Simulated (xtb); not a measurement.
# C4H5N (pyrrole): GFN1-xTB

We compute energy and gradient of C4H5N (pyrrole). 

The calculation is run with xtb 6.7.1.

**The experiment to reproduce.**

From NIST CCCBDB, for the gas: dipole moment 1.84 D.

The runs below try to reproduce these values; the comparison stands at the end.

## Step 1: The structure to begin with

C4H5N: 10 atoms, total charge 0, spin state singlet. SMILES: `c1cc[nH]c1`. Geometry: relaxed at PBE0-D4/def2-TZVP.

Bond lengths: C1–C2 1.417 Å, C2–C3 1.371 Å, C3–N4 1.363 Å, C1–C5 1.371 Å, N4–C5 1.363 Å, C1–H6 1.079 Å, C2–H7 1.079 Å, C3–H8 1.078 Å, N4–H9 1.003 Å, C5–H10 1.078 Å. Some angles: C1–C2–C3 107.3°, C2–C1–C5 107.3°, C2–C3–N4 107.7°, C3–N4–C5 110.0°, C1–C5–N4 107.7°, C1–C2–H7 126.9°, C3–C2–H7 125.7°, C2–C1–H6 126.9°, C5–C1–H6 125.7°, C2–C3–H8 131.0°.

## Step 2: Energy and forces at GFN1-xTB

.CHRG reads:

```
0
```

.UHF reads:

```
0
```

coord reads:

```
$coord
      0.726788667531      1.122686290640     -1.807334065592  c
      1.417672538694     -1.368917604679     -1.114560468304  c
      0.170642269054     -1.931867017205      1.085836631210  c
     -1.238526502080      0.124910896838      1.735524472856  n
     -0.918595869181      1.996117705442     -0.006425068824  c
      1.363059453693      2.160712850897     -3.441947163393  h
      2.686245686156     -2.611223559008     -2.115359423906  h
      0.174610693915     -3.617502720371      2.229309909221  h
     -2.346850874173      0.243774670077      3.268659277765  h
     -1.878009822653      3.784365537176      0.171398159504  h
$end
```

The run is started by

```console
$ xtb coord --json --grad --gfn 1 --parallel 1 > xtb.out 2> xtb.err
```

Output:

```text
* xtb version 6.7.1
   ID    Z sym.   atoms
    1    6 c      1-3, 5
    2    7 n      4
    3    1 h      6-10

           -------------------------------------------------
          |                Calculation Setup                |
           -------------------------------------------------

          program call               : xtb coord --json --grad --gfn 1 --parallel 1
          coordinate file            : coord
          omp threads                :                     1

           -------------------------------------------------
          |                 G F N 1 - x T B                 |
           -------------------------------------------------

[... 2 lines left out ...]
        zeta-weighting                 0.000000
[... 33 lines left out ...]
          :  -> SCF convergence          0.1000000E-05 Eh   :
          :  -> wf. convergence          0.2000000E-04 e    :
[... 12 lines left out ...]
   *** convergence criteria satisfied after 9 iterations ***
[... 28 lines left out ...]
         :: total energy             -14.326690818152 Eh    ::
[... 58 lines left out ...]
Topologies differ in total number of bonds
Writing topology from bond orders to xtbtopo.mol

 dipole moment from electron density (au)
     X       Y       Z
  -0.5842   0.0627   0.8081  total (Debye):    2.540

           -------------------------------------------------
          | TOTAL ENERGY              -14.326690818152 Eh   |
          | GRADIENT NORM               0.004088153719 Eh/α |
          | HOMO-LUMO GAP               4.855299150369 eV   |
           -------------------------------------------------

------------------------------------------------------------------------
------------------------------------------------------------------------
 total:
 * wall-time:     0 d,  0 h,  0 min,  0.016 sec
 *  cpu-time:     0 d,  0 h,  0 min,  0.016 sec
 * ratio c/w:     0.999 speedup
 SCF:
 * wall-time:     0 d,  0 h,  0 min,  0.009 sec
 *  cpu-time:     0 d,  0 h,  0 min,  0.009 sec
 * ratio c/w:     0.999 speedup
```

Standard error:

```text
normal termination of xtb
```

It took 0.043 s on 1 thread of Intel Xeon Platinum 8259CL at 2.50GHz (Skylake/Cascade Lake), shared host.

## Step 3: Summary of results

At GFN1-xTB:

| quantity | value |
| --- | --- |
| total energy | -14.32669 Eh |
| dipole moment | 2.54 D |
| HOMO energy | -10.76 eV |
| LUMO energy | -5.91 eV |
| HOMO–LUMO gap | 4.86 eV |
| dispersion energy | -8.26 kJ/mol |
| largest force on an atom | 0.148 eV/Å |

In words: Mulliken charges run from -0.24 on N4 to +0.22 on H9. Experiment gives 1.84 D for the dipole moment (NIST CCCBDB), so the computed value is 0.70 D (38 %) too high.
